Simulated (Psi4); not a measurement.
# ClF (SMILES FCl) at B3LYP/6-31G(d) (spherical functions)

What is the vertical singlet–triplet gap of ClF at B3LYP/6-31G* (spherical functions)? 

The results are computed with Psi4 1.11.

5 further runs of the same task are left out: 4 that didn't finish, 1 set aside as unsound or not needed.

**Experimental background.**

NIST CCCBDB quotes, for the gas: dipole moment 0.88 D.

How close the calculation comes is told below.

### 1 The system as given

ClF has 2 atoms, charge 0, and is taken as a singlet. SMILES: `FCl`. The shape is that of a PBE0-D4/def2-TZVP optimisation.

Bond lengths: F1–Cl2 1.620 Å.

### 2 A single-point energy at B3LYP/6-31G(d) (spherical functions)

clf.xyz

```xyz
2
ClF
F      0.000000     0.000000     0.031290
Cl     0.000000     0.000000     1.650960
```

run_ase.py

```python
import numpy as np
from ase.calculators.psi4 import Psi4
from ase.io import read

a = read('clf.xyz')
calc = Psi4(atoms=a, method='b3lyp', basis='6-31G*', memory='2200MB', num_threads=1, charge=0, multiplicity=1, label='psi4-calc')
calc.psi4.set_options({'puream': True, 'e_convergence': 1e-09, 'd_convergence': 1e-08, 'scf_type': 'pk', 'dft_radial_points': 99, 'dft_spherical_points': 590})
a.calc = calc

print(f'energy: {a.get_potential_energy():.6f} eV')
```

On the command line:

```bash
$ python run_ase.py
```

psi4-calc.dat:

```text
=> Loading Basis Set <=

    Name: 6-31G*
    Role: ORBITAL
    Keyword: BASIS

         ---------------------------------------------------------
                                   SCF
                              RKS Reference
                        1 Threads,   2098 MiB Core
         ---------------------------------------------------------

  ==> Geometry <==

    Molecular point group: c1
    Full point group: C_inf_v

    Geometry (in Angstrom), charge = 0, multiplicity = 1:

       Center              X                  Y                   Z               Mass
    ------------   -----------------  -----------------  -----------------  -----------------
         F            0.000000000000     0.000000000000    -1.049488263521    18.998403162730
         CL           0.000000000000     0.000000000000     0.570181736479    34.968852682000

  Running in c1 symmetry.

  Rotational constants: A = ************  B =      0.52201  C =      0.52201 [cm^-1]
  Rotational constants: A = ************  B =  15649.33817  C =  15649.33817 [MHz]
  Nuclear repulsion =   49.988030421326577

  Charge       = 0
  Multiplicity = 1
  Electrons    = 26
  Nalpha       = 13
  Nbeta        = 13

  ==> Algorithm <==

  SCF Algorithm Type is PK.
  DIIS enabled.
  MOM disabled.
  Fractional occupation disabled.
  Guess Type is SAD.
  Energy threshold   = 1.00e-09
  Density threshold  = 1.00e-08
  Integral threshold = 1.00e-12

  ==> Primary Basis <==

  Basis Set: 6-31G*
    Blend: 6-31G*
    Number of shells: 14
    Number of basis functions: 32
    Number of Cartesian functions: 34
    Spherical Harmonics?: true
    Max angular momentum: 2

  ==> DFT Potential <==

   => LibXC <=

    Version 7.1.2

   => Composite Functional: B3LYP <=

    B3LYP Hyb-GGA Exchange-Correlation Functional

    Deriv               =              1
    GGA                 =           TRUE
    Meta                =          FALSE

    Exchange Hybrid     =           TRUE
    MP2 Hybrid          =          FALSE

   => Exchange Functionals <=

    0.0800   Slater exchange
    0.7200         Becke 88

   => Exact (HF) Exchange <=

    0.2000               HF

   => Correlation Functionals <=

    0.1900   Vosko, Wilk & Nusair (VWN5_RPA)
    0.8100   Lee, Yang & Parr

   => LibXC Density Thresholds  <==

    XC_HYB_GGA_XC_B3LYP:  1.00E-15

   => Molecular Quadrature <=

    Radial Scheme          =       TREUTLER
    Pruning Scheme         =           NONE
    Nuclear Scheme         =       TREUTLER

    Blocking Scheme        =         OCTREE
    BS radius alpha        =              1
    Pruning alpha          =              1
    Radial Points          =             99
    Spherical Points       =            590
    Total Points           =         108347
    Total Blocks           =            881
    Max Points             =            256
    Max Functions          =             32
    Weights Tolerance      =       1.00E-15

  ==> Integral Setup <==

  Using in-core PK algorithm.
   Calculation information:
      Number of atoms:                   2
      Number of AO shells:              14
      Number of primitives:             42
      Number of atomic orbitals:        34
      Number of basis functions:        32

      Integral cutoff                 1.00e-12
      Number of threads:                 1

  Performing in-core PK
  Using 279312 doubles for integral storage.
  We computed 5453 shell quartets total.
  Whereas there are 5565 unique shell quartets.

  ==> DiskJK: Disk-Based J/K Matrices <==

    J tasked:                  Yes
    K tasked:                  Yes
    wK tasked:                  No
    Memory [MiB]:             1481
    Schwarz Cutoff:          1E-12

  Cached 100.0% of DFT collocation blocks in 0.090 [GiB].

  Minimum eigenvalue in the overlap matrix is 7.4986941922E-02.
  Reciprocal condition number of the overlap matrix is 2.7239640852E-02.
    Using symmetric orthogonalization.

  ==> Pre-Iterations <==

  SCF Guess: Superposition of Atomic Densities via on-the-fly atomic UHF (no occupation information).

   -------------------------
    Irrep   Nso     Nmo
   -------------------------
     A         32      32
   -------------------------
    Total      32      32
   -------------------------

  ==> Iterations <==

                        Total Energy        Delta E     RMS |[F,P]|

   @RKS iter SAD:  -559.80503199624957   -5.59805e+02   0.00000e+00
   @RKS iter   1:  -559.92000358265568   -1.14972e-01   7.04400e-03 DIIS/ADIIS
   @RKS iter   2:  -559.90501461407996    1.49890e-02   9.82463e-03 DIIS/ADIIS
   @RKS iter   3:  -559.93598407930153   -3.09695e-02   1.59142e-03 DIIS/ADIIS
   @RKS iter   4:  -559.93715283381164   -1.16875e-03   2.24174e-04 DIIS/ADIIS
   @RKS iter   5:  -559.93717884500040   -2.60112e-05   2.32758e-05 DIIS
   @RKS iter   6:  -559.93717914486376   -2.99863e-07   4.46229e-06 DIIS
   @RKS iter   7:  -559.93717915507534   -1.02116e-08   6.89757e-07 DIIS
   @RKS iter   8:  -559.93717915529146   -2.16119e-10   1.86463e-08 DIIS
   @RKS iter   9:  -559.93717915529135    1.13687e-13   3.15633e-09 DIIS
  Energy and wave function converged.

  ==> Post-Iterations <==

   Electrons on quadrature grid:
      Ntotal   =   25.9999998954 ; deviation = -1.046e-07

    Orbital Energies [Eh]
    ---------------------

    Doubly Occupied:

       1A   -101.609780     2A    -24.738187     3A     -9.535139
       4A     -7.304510     5A     -7.285872     6A     -7.285872
       7A     -1.234052     8A     -0.829507     9A     -0.529856
      10A     -0.476175    11A     -0.476175    12A     -0.323215
      13A     -0.323215

    Virtual:

      14A     -0.103292    15A      0.324518    16A      0.389712
      17A      0.418227    18A      0.418227    19A      0.743360
      20A      0.743360    21A      0.819872    22A      0.819872
      23A      0.929906    24A      1.236211    25A      1.245314
      26A      1.245314    27A      1.735471    28A      1.819040
      29A      1.819040    30A      1.921927    31A      1.921927
      32A      2.549551

    Final Occupation by Irrep:
              A
    DOCC [    13 ]
    NA   [    13 ]
    NB   [    13 ]

  @RKS Final Energy:  -559.93717915529135

   => Energetics <=

    Nuclear Repulsion Energy =             49.9880304213265774
    One-Electron Energy =                -873.7288672719266742
    Two-Electron Energy =                 294.9967007719651519
    DFT Exchange-Correlation Energy =     -31.1930430766564548
    Empirical Dispersion Energy =           0.0000000000000000
    VV10 Nonlocal Energy =                  0.0000000000000000
    Total Energy =                       -559.9371791552913464

Computation Completed

Properties will be evaluated at   0.000000,   0.000000,   0.000000 [a0]

Properties computed using the SCF density matrix

 Multipole Moments:

 ------------------------------------------------------------------------------------
     Multipole            Electronic (a.u.)      Nuclear  (a.u.)        Total (a.u.)
 ------------------------------------------------------------------------------------

 L = 1.  Multiply by 2.5417464519 to convert [e a0] to [Debye]
 Dipole X            :          0.0000000            0.0000000            0.0000000
 Dipole Y            :         -0.0000000            0.0000000           -0.0000000
 Dipole Z            :         -0.1167325            0.4680760            0.3513434
 Magnitude           :                                                    0.3513434

 ------------------------------------------------------------------------------------

	total time  =          3 seconds =       0.05 minutes
```

The script printed:

```text
energy: -15236.666731 eV
```

It took 7.8 s on 1 thread of Intel Xeon at 2.50GHz (Skylake/Cascade Lake), shared host; peak memory 0.31 GiB.

### 3 The triplet, same level

input.json

```json
{
  "schema_name": "qcschema_input",
  "schema_version": 1,
  "molecule": {
    "schema_name": "qcschema_molecule",
    "schema_version": 2,
    "symbols": ["F", "Cl"],
    "geometry": [0.0, 0.0, 0.05912953, 0.0, 0.0, 3.11986224],
    "molecular_charge": 0,
    "molecular_multiplicity": 3,
    "fix_symmetry": "c1"
  },
  "driver": "energy",
  "model": {
    "method": "b3lyp",
    "basis": "6-31G*"
  },
  "keywords": {
    "reference": "uks",
    "puream": true,
    "e_convergence": 1e-09,
    "d_convergence": 1e-08,
    "scf_type": "pk",
    "dft_radial_points": 99,
    "dft_spherical_points": 590,
    "maxiter": 100,
    "scf_properties": ["MULLIKEN_CHARGES", "LOWDIN_CHARGES", "MAYER_INDICES"]
  }
}
```

On the command line:

```bash
$ psi4 --qcschema input.json -n 1 --memory 2200MB
```

stdout:

```text
Psi4 1.11 release

   => Loading Basis Set <=

    Name: 6-31G*
    Role: ORBITAL
    Keyword: BASIS

         ---------------------------------------------------------
                                   SCF
                              UKS Reference
                        1 Threads,   2098 MiB Core
         ---------------------------------------------------------

  ==> Geometry <==

    Molecular point group: c1
    Full point group: C_inf_v

    Geometry (in Bohr), charge = 0, multiplicity = 3:

       Center              X                  Y                   Z               Mass
    ------------   -----------------  -----------------  -----------------  -----------------
         F            0.000000000000     0.000000000000    -1.983245387590    18.998403162730
         CL           0.000000000000     0.000000000000     1.077487322410    34.968852682000

  Running in c1 symmetry.

  Rotational constants: A = ************  B =      0.52201  C =      0.52201 [cm^-1]
  Rotational constants: A = ************  B =  15649.33821  C =  15649.33821 [MHz]
  Nuclear repulsion =   49.988030480453162

  Charge       = 0
  Multiplicity = 3
  Electrons    = 26
  Nalpha       = 14
  Nbeta        = 12

  ==> Algorithm <==

  SCF Algorithm Type is PK.
  DIIS enabled.
  MOM disabled.
  Fractional occupation disabled.
  Guess Type is SAD.
  Energy threshold   = 1.00e-09
  Density threshold  = 1.00e-08
  Integral threshold = 1.00e-12

  ==> Primary Basis <==

  Basis Set: 6-31G*
    Blend: 6-31G*
    Number of shells: 14
    Number of basis functions: 32
    Number of Cartesian functions: 34
    Spherical Harmonics?: true
    Max angular momentum: 2

  ==> DFT Potential <==

   => LibXC <=

    Version 7.1.2

   => Composite Functional: B3LYP <=

    B3LYP Hyb-GGA Exchange-Correlation Functional

    Deriv               =              1
    GGA                 =           TRUE
    Meta                =          FALSE

    Exchange Hybrid     =           TRUE
    MP2 Hybrid          =          FALSE

   => Exchange Functionals <=

    0.0800   Slater exchange
    0.7200         Becke 88

   => Exact (HF) Exchange <=

    0.2000               HF

   => Correlation Functionals <=

    0.1900   Vosko, Wilk & Nusair (VWN5_RPA)
    0.8100   Lee, Yang & Parr

   => LibXC Density Thresholds  <==

    XC_HYB_GGA_XC_B3LYP:  1.00E-15

   => Molecular Quadrature <=

    Radial Scheme          =       TREUTLER
    Pruning Scheme         =           NONE
    Nuclear Scheme         =       TREUTLER

    Blocking Scheme        =         OCTREE
    BS radius alpha        =              1
    Pruning alpha          =              1
    Radial Points          =             99
    Spherical Points       =            590
    Total Points           =         108347
    Total Blocks           =            881
    Max Points             =            256
    Max Functions          =             32
    Weights Tolerance      =       1.00E-15

  ==> Integral Setup <==

  Using in-core PK algorithm.
   Calculation information:
      Number of atoms:                   2
      Number of AO shells:              14
      Number of primitives:             42
      Number of atomic orbitals:        34
      Number of basis functions:        32

      Integral cutoff                 1.00e-12
      Number of threads:                 1

  Performing in-core PK
  Using 279312 doubles for integral storage.
  We computed 5453 shell quartets total.
  Whereas there are 5565 unique shell quartets.

  ==> DiskJK: Disk-Based J/K Matrices <==

    J tasked:                  Yes
    K tasked:                  Yes
    wK tasked:                  No
    Memory [MiB]:             1481
    Schwarz Cutoff:          1E-12

  Cached 100.0% of DFT collocation blocks in 0.090 [GiB].

  Minimum eigenvalue in the overlap matrix is 7.4986941708E-02.
  Reciprocal condition number of the overlap matrix is 2.7239640755E-02.
    Using symmetric orthogonalization.

  ==> Pre-Iterations <==

  SCF Guess: Superposition of Atomic Densities via on-the-fly atomic UHF (no occupation information).

   -------------------------
    Irrep   Nso     Nmo
   -------------------------
     A         32      32
   -------------------------
    Total      32      32
   -------------------------

  ==> Iterations <==

                        Total Energy        Delta E     RMS |[F,P]|

   @UKS iter SAD:  -559.80503199865313   -5.59805e+02   0.00000e+00
   @UKS iter   1:  -559.78377187811861    2.12601e-02   9.49937e-03 DIIS/ADIIS
   @UKS iter   2:  -559.64851177261653    1.35260e-01   2.12158e-02 DIIS/ADIIS
   @UKS iter   3:  -559.81670596602839   -1.68194e-01   1.21061e-03 DIIS/ADIIS
   @UKS iter   4:  -559.81731647617903   -6.10510e-04   6.64082e-04 DIIS/ADIIS
   @UKS iter   5:  -559.81753125976377   -2.14784e-04   8.10957e-05 DIIS
   @UKS iter   6:  -559.81753375930521   -2.49954e-06   3.00805e-05 DIIS
   @UKS iter   7:  -559.81753417126754   -4.11962e-07   4.97072e-06 DIIS
   @UKS iter   8:  -559.81753418372841   -1.24609e-08   1.81646e-06 DIIS
   @UKS iter   9:  -559.81753418535084   -1.62242e-09   6.19616e-07 DIIS
   @UKS iter  10:  -559.81753418557616   -2.25327e-10   4.61233e-08 DIIS
   @UKS iter  11:  -559.81753418557912   -2.95586e-12   2.64142e-09 DIIS
  Energy and wave function converged.

  ==> Post-Iterations <==

   Electrons on quadrature grid:
      Nalpha   =   13.9999999562 ; deviation = -4.384e-08
      Nbeta    =   11.9999999628 ; deviation = -3.722e-08
      Ntotal   =   25.9999999189 ; deviation = -8.106e-08

   @Spin Contamination Metric:   3.821090201E-03
   @S^2 Expected:                2.000000000E+00
   @S^2 Observed:                2.003821090E+00
   @S   Expected:                1.000000000E+00
   @S   Observed:                1.000000000E+00

    Orbital Energies [Eh]
    ---------------------

    Alpha Occupied:

       1A   -101.610372     2A    -24.724605     3A     -9.536642
       4A     -7.302192     5A     -7.300158     6A     -7.284695
       7A     -1.246817     8A     -0.862042     9A     -0.558762
      10A     -0.510196    11A     -0.477422    12A     -0.372712
      13A     -0.332911    14A     -0.202987

    Alpha Virtual:

      15A      0.311364    16A      0.382117    17A      0.391309
      18A      0.413289    19A      0.708829    20A      0.740907
      21A      0.778382    22A      0.780172    23A      0.913019
      24A      1.221889    25A      1.224320    26A      1.246058
      27A      1.725503    28A      1.809087    29A      1.810023
      30A      1.909798    31A      1.929765    32A      2.552896

    Beta Occupied:

       1A   -101.600279     2A    -24.698464     3A     -9.526833
       4A     -7.283445     5A     -7.282702     6A     -7.278610
       7A     -1.185950     8A     -0.794798     9A     -0.485501
      10A     -0.453525    11A     -0.426251    12A     -0.306786

    Beta Virtual:

      13A     -0.222107    14A     -0.053254    15A      0.332651
      16A      0.413122    17A      0.424828    18A      0.426669
      19A      0.775299    20A      0.781869    21A      0.835244
      22A      0.837806    23A      0.971613    24A      1.262753
      25A      1.262822    26A      1.270005    27A      1.759260
      28A      1.827856    29A      1.828535    30A      1.945058
      31A      1.947742    32A      2.587578

    Final Occupation by Irrep:
              A
    DOCC [    12 ]
    SOCC [     2 ]
    NA   [    14 ]
    NB   [    12 ]

  @UKS Final Energy:  -559.81753418557912

   => Energetics <=

    Nuclear Repulsion Energy =             49.9880304804531619
    One-Electron Energy =                -873.7341670755024552
    Two-Electron Energy =                 295.1416977145513556
    DFT Exchange-Correlation Energy =     -31.2130953050811968
    Empirical Dispersion Energy =           0.0000000000000000
    VV10 Nonlocal Energy =                  0.0000000000000000
    Total Energy =                       -559.8175341855791203

  UHF NO Occupations:
  HONO-2 :   12  A 1.9992178
  HONO-1 :   13  A 1.0000000
  HONO-0 :   14  A 1.0000000
  LUNO+0 :   15  A 0.0007822
  LUNO+1 :   16  A 0.0005681
  LUNO+2 :   17  A 0.0003173
  LUNO+3 :   18  A 0.0001269

Computation Completed

Properties will be evaluated at   0.000000,   0.000000,   0.000000 [a0]

Properties computed using the SCF density matrix

 Multipole Moments:

 ------------------------------------------------------------------------------------
     Multipole            Electronic (a.u.)      Nuclear  (a.u.)        Total (a.u.)
 ------------------------------------------------------------------------------------

 L = 1.  Multiply by 2.5417464519 to convert [e a0] to [Debye]
 Dipole X            :          0.0000000            0.0000000            0.0000000
 Dipole Y            :          0.0000000            0.0000000            0.0000000
 Dipole Z            :         -0.2175549            0.4680760            0.2505211
 Magnitude           :                                                    0.2505211

 ------------------------------------------------------------------------------------
  Mulliken Charges: (a.u.)
   Center  Symbol    Alpha    Beta     Spin     Total
       1     F     4.91309  4.32030  0.59279 -0.23340
       2    CL     9.08691  7.67970  1.40721  0.23340

   Total alpha = 14.00000, Total beta = 12.00000, Total charge =  0.00000

  Lowdin Charges: (a.u.)
   Center  Symbol    Alpha    Beta     Spin     Total
       1     F     4.97101  4.29382  0.67719 -0.26483
       2    CL     9.02899  7.70618  1.32281  0.26483

  Total alpha = 14.00000, Total beta = 12.00000, Total charge =  0.00000

  Mayer Bond Indices:

  Total Bond Index:
  Irrep: 1 Size: 2 x 2

                 1                   2

    1     0.00000000000000     0.87283643322707
    2     0.87283643322707     0.00000000000000

  Alpha Contribution:
  Irrep: 1 Size: 2 x 2

                 1                   2

    1     0.00000000000000    -0.01415724963874
    2    -0.01415724963874     0.00000000000000

  Beta Contribution:
  Irrep: 1 Size: 2 x 2

                 1                   2

    1     0.00000000000000     0.88699368286581
    2     0.88699368286581     0.00000000000000

  Atomic Valences:

 #  #
 Irrep: 1
      1:    0.872836433227074
      2:    0.872836433227074

	total time  =          7 seconds =       0.12 minutes

    Psi4 run time: 0:00:07.79
```

The result, in JSON:

```text
{
 "driver": "energy",
 "model": {
  "method": "b3lyp",
  "basis": "6-31G*"
 },
 "success": true,
 "return_result": -559.8175341855791,
 "properties": {
  "calcinfo_nbasis": 32,
  "calcinfo_nmo": 32,
  "calcinfo_nalpha": 14,
  "calcinfo_nbeta": 12,
  "calcinfo_natom": 2,
  "nuclear_repulsion_energy": 49.98803048045316,
  "return_energy": -559.8175341855791,
  "scf_one_electron_energy": -873.7341670755025,
  "scf_two_electron_energy": 295.14169771455136,
  "scf_xc_energy": -31.213095305081197,
  "scf_dipole_moment": [2.041512928160209e-15, 4.879234742665483e-16, 0.2505210517918901],
  "scf_total_energy": -559.8175341855791,
  "scf_iterations": 11
 }
}
```

Wall time 11 s (1 thread of Intel Xeon at 2.50GHz (Skylake/Cascade Lake), shared host); peak memory 0.29 GiB.

### 4 Outcome

At B3LYP/6-31G* (spherical functions):

```
                                        quantity          value
                           singlet: total energy  -559.93718 Eh
                          singlet: dipole moment         0.89 D
                            singlet: HOMO energy       -8.80 eV
                            singlet: LUMO energy       -2.81 eV
                          singlet: HOMO–LUMO gap        5.98 eV
                           triplet: total energy  -559.81753 Eh
                          triplet: dipole moment         0.64 D
     triplet: HOMO energy (highest over α and β)       -5.52 eV
                                   triplet: ⟨S²⟩          2.004
vertical energy of the triplet above the singlet       3.256 eV
```

In words: At this shape the triplet lies 3.26 eV (314 kJ/mol) above the singlet. At B3LYP/6-31G*: Experiment gives 0.88 D for the dipole moment (NIST CCCBDB), so the computed value is 0.01 D (1.5 %) too high.
